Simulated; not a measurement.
Question: CaS (rock salt, Fm-3m) is relaxed with plane-wave PAW PBEsol. What lattice parameters of the conventional cell result?

Answer: a = 5.633 Å.

Question: Is it a metal or does it have a gap at this level?

Answer: A gap of 2.16 eV, indirect.

Measured, for comparison: gap (eV) 4.43 [temperature not stated; as given in David Waroquiers, Aurélien Lherbier, Anna Miglio et al., Physical Review B (2013), arXiv:1302.6756] against 2.16; a (Å) 5.689 [room temperature; as given in M J Lucero, T M Henderson, G E Scuseria, Journal of Physics Condensed Matter (2012), arXiv:1111.4515] against 5.633. The calculation is for a static lattice.

Symmetry was held in the PBEsol relaxation.

Potentials: the later of the program's two PAW sets.
